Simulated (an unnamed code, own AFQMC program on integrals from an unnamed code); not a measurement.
# N₂H₃ (doublet): quantum Monte Carlo beside coupled cluster at scale of all distances = 1.294, cc-pVDZ, part 2 of 2

unnamed code, Gaussian basis, and an in-house AFQMC program on its integrals; all values are calculated; cc-pVDZ, frozen cores. Earlier steps stand in the parts before.

### 11 CCSD(T) on UHF

in.yaml reads:

```yaml
crystal:
  periodic: [false, false, false]
  atoms:
    - {symbol: N, position_ang: [-0.077999, -0.068691, 0.804895]}
    - {symbol: N, position_ang: [0.044147, 0.158985, -0.906994]}
    - {symbol: H, position_ang: [0.276046, -1.200459, 1.359278]}
    - {symbol: H, position_ang: [0.215521, 0.993127, 1.501911]}
    - {symbol: H, position_ang: [-0.021152, -1.047428, -1.442382]}
basis:
  gaussian: {orbitals: cc-pVDZ}
magnetization: {spin_polarized: true, initial_magnetization: 1}
correlation: {method: ccsd_t, electrons: outside_noble_gas, hamiltonian_folder: ham}
```

Launch:

```bash
dft run in.yaml --threads 1 --pin off --events-out ev --progress --plain --max-ram 1382MiB
```

The program printed:

```text
Functional definition: HF
  name "HF"
  cite "Fock, Z. Phys. 61, 126 (1930) doi:10.1007/BF01340294"
  parent pbe
  exchange = exact_x
  correlation = 0
412 factors; integrals over basis functions are off by at most 1.4e-3 eV
mean field evaluation 1: about -3001.7286 eV, gradient 1.2e1 eV
mean field evaluation 2: about -3001.7881 eV, gradient 1.3e1 eV
mean field evaluation 4: about -3003.1622 eV, gradient 2.9e0 eV
mean field evaluation 8: about -3003.5269 eV, gradient 5.8e-1 eV
mean field evaluation 16: about -3003.6597 eV, gradient 5.6e-1 eV
mean field evaluation 32: about -3003.4586 eV, gradient 5.9e-1 eV
mean field evaluation 64: about -3002.3448 eV, gradient 7.4e0 eV
mean field evaluation 96: about -3003.2338 eV, gradient 8.1e-1 eV
mean field evaluation 128: about -3003.7070 eV, gradient 5.7e-4 eV
mean field -3003.70701017 eV, -110.3841966381 hartree, gradient 6.0e-6 eV, S^2 1.124444; 4 other end points of the search recorded, 0 dependent functions left out
2 core orbitals not correlated: weight in the atoms' cores, before any rotation towards them, 1.000 or more for the frozen orbitals, at most 0.000 for the correlated occupied ones
reference -3003.70701017 eV, -110.3841966381 hartree; 7, 6 occupied and 34, 35 virtual orbitals, 412 factors
second order -8.71126597 eV of doubles, -0.00000000 eV of singles
cycle   1  -9.22390251 eV  change   -5.1e-1 eV  update   1.1e-1
cycle   2  -9.76084784 eV  change   -5.4e-1 eV  update   5.6e-2
cycle   3  -10.03172602 eV  change   -2.7e-1 eV  update   4.3e-2
cycle   4  -10.13067984 eV  change   -9.9e-2 eV  update   2.7e-2
cycle   5  -10.17392910 eV  change   -4.3e-2 eV  update   1.6e-2
cycle   6  -10.19469194 eV  change   -2.1e-2 eV  update   8.5e-3
cycle   7  -10.20475988 eV  change   -1.0e-2 eV  update   4.3e-3
cycle   8  -10.20755299 eV  change   -2.8e-3 eV  update   2.1e-3
cycle   9  -10.20813139 eV  change   -5.8e-4 eV  update   9.8e-4
cycle  10  -10.20878385 eV  change   -6.5e-4 eV  update   4.8e-4
cycle  11  -10.20877193 eV  change    1.2e-5 eV  update   2.4e-4
cycle  12  -10.20864325 eV  change    1.3e-4 eV  update   1.4e-4
cycle  13  -10.20860739 eV  change    3.6e-5 eV  update   7.8e-5
cycle  14  -10.20856425 eV  change    4.3e-5 eV  update   4.3e-5
cycle  15  -10.20856268 eV  change    1.6e-6 eV  update   2.2e-5
cycle  16  -10.20856213 eV  change    5.5e-7 eV  update   1.2e-5
cycle  17  -10.20855755 eV  change    4.6e-6 eV  update   5.6e-6
cycle  18  -10.20855068 eV  change    6.9e-6 eV  update   3.0e-6
cycle  19  -10.20854439 eV  change    6.3e-6 eV  update   1.5e-6
perturbative correction -0.41081784 eV, -0.0150972772 hartree
Total energy: -3014.32637240 eV, -110.7744510020 hartree
```

It took 2.4 s on 1 thread of Arm Neoverse V1, shared host.

From the report: ⟨S²⟩ of the determinant 1.124 (pure doublet: 0.75); correlation -10.6194 eV; T1 0.066; largest double amplitude 0.06.

This run also writes the integrals to the folder ham.

### 12 Phaseless AFQMC, CISD trial on UHF

It reads the integrals that the CCSD(T) run on this determinant wrote.

Launch:

```bash
afqmc ham --method phaseless --trial cisd --walkers 60 --populations 1 --least-time 40 --time-step 0.005 --steps-per-block 50 --equilibration-blocks 40 --max-blocks 300 --target-error 0.00086 --factor-cut 1e-05 --start spin_pure --seed 9860 --release-times 0.24,0.51,0.99,1.62,2.4 --release-step 0.03 --release-every 4 --taylor-order 6
```

The program printed:

```text
orbitals 41  electrons 7 6  factors 307 of 412
reference energy -110.38419664 Eh
CCSD correlation -0.37515692 Eh in 18 cycles, weight of the determinant in the CISD state 0.7487
energy of the start -110.723138 Eh
 block  time / (1/Eh)  mean weight  energy / Eh
     1     0.250  0.9989  -110.735078
     2     0.500  1.0002  -110.757790
     3     0.750  0.9993  -110.771214
     4     1.000  1.0016  -110.755615
     5     1.250  1.0010  -110.767207
     6     1.500  0.9987  -110.778832
     7     1.750  0.9965  -110.776610
     8     2.000  0.9969  -110.779683
     9     2.250  1.0013  -110.765652
    10     2.500  1.0010  -110.772437
    17     4.250  1.0007  -110.777200
    25     6.250  0.9992  -110.786818
    33     8.250  1.0033  -110.775489
    41    10.250  1.0044  -110.777301
    49    12.250  0.9941  -110.746958
    57    14.250  1.0007  -110.785013
    65    16.250  1.0000  -110.772349
    73    18.250  0.9983  -110.769374
    81    20.250  0.9985  -110.757784
    89    22.250  1.0006  -110.763292
    97    24.250  1.0026  -110.796534
   105    26.250  1.0036  -110.778101
   113    28.250  0.9998  -110.758892
   121    30.250  1.0007  -110.762799
   129    32.250  0.9977  -110.782797
   137    34.250  0.9998  -110.780330
   145    36.250  1.0017  -110.784719
   153    38.250  1.0009  -110.789355
   161    40.250  0.9984  -110.786475
   169    42.250  1.0044  -110.766865
   177    44.250  0.9977  -110.773926
   185    46.250  0.9975  -110.804036
   193    48.250  0.9992  -110.786217
   201    50.250  0.9971  -110.795967
   209    52.250  1.0032  -110.786694
   217    54.250  1.0004  -110.783208
   225    56.250  1.0042  -110.765967
   233    58.250  1.0000  -110.785187
   241    60.250  1.0008  -110.777238
   249    62.250  0.9985  -110.800828
   257    64.250  0.9991  -110.788591
   265    66.250  1.0022  -110.786059
   273    68.250  0.9984  -110.785799
   281    70.250  1.0001  -110.792911
   289    72.250  1.0030  -110.788571
   297    74.250  0.9994  -110.795074
   305    76.250  1.0002  -110.781514
   313    78.250  1.0091  -110.794315
   321    80.250  0.9940  -110.793138
   329    82.250  0.9995  -110.784827
   337    84.250  1.0001  -110.772103
blocks merged  error / Eh  count
     1  0.000783  300
     2  0.000967  150
     4  0.001134  75
     8  0.001231  37
    16  0.001364  18
    32  0.001245  9
released: time / (1/Eh)  energy / Eh  error  mean overlap
  0.24  -110.781753  0.001628  0.9982
  0.51  -110.780388  0.002177  1.0155
  0.99  -110.781220  0.002482  1.0201
  1.62  -110.784814  0.002161  0.9971
  2.40  -110.782780  0.003292  1.0284
energy -110.780005 +/- 0.001364 Eh
```

Energy -3014.4775 ± 0.0371 eV. Caveats: constraint bias not in the error; error above the target.

### 13 Phaseless AFQMC, single-determinant trial on UHF

It reads the integrals that the CCSD(T) run on this determinant wrote.

Launch:

```bash
afqmc ham --method phaseless --trial hf --walkers 120 --populations 1 --least-time 40 --time-step 0.005 --steps-per-block 20 --equilibration-blocks 160 --max-blocks 600 --target-error 0.00258 --factor-cut 1e-05 --start spin_pure --seed 8451 --taylor-order 6
```

The program printed:

```text
orbitals 41  electrons 7 6  factors 307 of 412
reference energy -110.38419664 Eh
CCSD correlation -0.37515692 Eh in 18 cycles, weight of the determinant in the CISD state 0.7487
energy of the start -110.398452 Eh
 block  time / (1/Eh)  mean weight  energy / Eh
     1     0.100  1.0033  -110.484105
     2     0.200  1.0006  -110.549417
     3     0.300  1.0045  -110.595829
     4     0.400  1.0049  -110.614607
     5     0.500  1.0044  -110.655521
     6     0.600  0.9975  -110.662978
     7     0.700  1.0002  -110.668792
     8     0.800  1.0028  -110.684350
     9     0.900  1.0021  -110.710282
    10     1.000  1.0000  -110.701574
    20     2.000  1.0006  -110.746123
    39     3.900  1.0023  -110.776182
    58     5.800  1.0001  -110.810399
    77     7.700  1.0026  -110.760389
    96     9.600  0.9998  -110.782673
   115    11.500  1.0014  -110.789755
   134    13.400  1.0022  -110.796612
   153    15.300  1.0001  -110.754638
   172    17.200  0.9957  -110.722433
   191    19.100  1.0012  -110.752060
   210    21.000  1.0008  -110.735011
   229    22.900  1.0014  -110.828526
   248    24.800  1.0031  -110.799926
   267    26.700  0.9985  -110.692848
   286    28.600  1.0015  -110.785723
   305    30.500  1.0001  -110.753921
   324    32.400  0.9989  -110.767659
   343    34.300  1.0005  -110.743547
   362    36.200  0.9989  -110.803036
   381    38.100  0.9986  -110.746025
   400    40.000  1.0019  -110.820525
   419    41.900  0.9975  -110.803246
   438    43.800  0.9987  -110.782634
   457    45.700  0.9993  -110.752018
   476    47.600  0.9978  -110.821522
   495    49.500  0.9999  -110.769676
   514    51.400  0.9966  -110.764753
   533    53.300  1.0007  -110.815729
   552    55.200  1.0008  -110.785706
   571    57.100  0.9936  -110.866401
   590    59.000  1.0004  -110.758370
   609    60.900  0.9990  -110.787341
   628    62.800  0.9973  -110.789422
   647    64.700  0.9996  -110.785846
   666    66.600  1.0007  -110.814247
   685    68.500  1.0011  -110.806822
   704    70.400  1.0012  -110.782200
   723    72.300  1.0009  -110.776920
   742    74.200  0.9964  -110.784213
blocks merged  error / Eh  count
     1  0.001385  600
     2  0.001815  300
     4  0.002283  150
     8  0.002834  75
    16  0.003108  37
    32  0.002963  18
    64  0.003483  9
energy -110.779613 +/- 0.003108 Eh
```

Hardware: 1 thread of Arm Neoverse V1, shared host.

Energy -3014.4668 ± 0.0846 eV. Caveats: constraint bias not in the error.

### 14 AFQMC on the ladder

On the ROHF determinant, counted from CCSD(T) (a yardstick, not exact):

| level | energy (eV) | from CCSD(T) (kcal/mol) | statistical error (kcal/mol) |
| --- | --- | --- | --- |
| HF | -3003.3667 | +253.65 |  |
| MP2 | -3012.9762 | +32.05 |  |
| CCSD | -3013.9315 | +10.02 |  |
| CCSD(T) | -3014.3662 | 0.00 |  |
| Phaseless AFQMC, CISD trial, step 0.005, 60 walkers | -3014.4228 | -1.31 | 0.92 |
| Phaseless AFQMC, single-determinant trial, step 0.005, 120 walkers | -3014.4831 | -2.70 | 2.41 |

On the UHF determinant, counted from CCSD(T) (a yardstick, not exact):

| level | energy (eV) | from CCSD(T) (kcal/mol) | statistical error (kcal/mol) |
| --- | --- | --- | --- |
| HF | -3003.7070 | +244.89 |  |
| MP2 | -3012.4183 | +44.00 |  |
| CCSD | -3013.9156 | +9.47 |  |
| CCSD(T) | -3014.3264 | 0.00 |  |
| Phaseless AFQMC, CISD trial, step 0.005, 60 walkers | -3014.4775 | -3.49 | 0.86 |
| Phaseless AFQMC, single-determinant trial, step 0.005, 120 walkers | -3014.4668 | -3.24 | 1.95 |

The functionals' totals stand on their own zeros and serve differences with other points: PBE -3019.046 eV; r2SCAN -3020.609 eV; PBE0 -3018.517 eV; B3LYP -3022.284 eV; wB97M-V -3020.599 eV; B2PLYP -3019.024 eV.

### 15 Results

This closing draws on all 2 parts.

| quantity | value |
| --- | --- |
| Phaseless AFQMC, CISD trial on ROHF from CCSD(T) | -1.31 ± 0.92 kcal/mol |
| Phaseless AFQMC, single-determinant trial on ROHF from CCSD(T) | -2.70 ± 2.41 kcal/mol |
| Phaseless AFQMC, CISD trial on UHF from CCSD(T) | -3.49 ± 0.86 kcal/mol |
| Phaseless AFQMC, single-determinant trial on UHF from CCSD(T) | -3.24 ± 1.95 kcal/mol |

What this shows: On ROHF the phaseless walk with the CISD trial lies -1.31 kcal/mol from CCSD(T), within three error bars. On UHF the phaseless walk with the CISD trial lies -3.49 kcal/mol from CCSD(T), 4 times its error bar. Error bars are statistical and leave out the constraint, the time step and what remains of the start.
